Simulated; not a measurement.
In PBE in a plane-wave PAW code, Ti2Ga in the hexagonal phase (P6_3/mmc; Ti on 2d, Ti on 2a, Ga on 2c) relaxes to a = 4.530 Å, c = 5.470 Å. Against the elements it lies at -0.40 eV/atom, with no fitted shifts.

Electronic character: metallic (no gap).

Measured, for comparison: ΔH_f (eV/atom) -0.40 [room temperature; 298 K; as given in Amanda Wang, Ryan Kingsbury, Matthew McDermott et al., Scientific Reports (2021), doi:10.1038/s41598-021-94550-5] against -0.40. The calculation is for a static lattice.

The workflow started from a Materials Project entry (that database holds measured and hypothetical structures alike); the Crystallography Open Database files this formula in space group No. 194, but the cells were not matched. Whether it is the stable phase at ambient conditions was not checked. The cell was relaxed with PBE under the symmetry of its start; whether a distortion lowers the energy is not shown. The run is not spin-polarised. Axis ratios of metals converge slowly with the k-mesh, so a and c are less sure than the volume. The references are the lowest solids computed at this level, not always the standard phases. Spin–orbit coupling is left out wherever it is not named.

Potentials: the later of the program's two PAW sets.
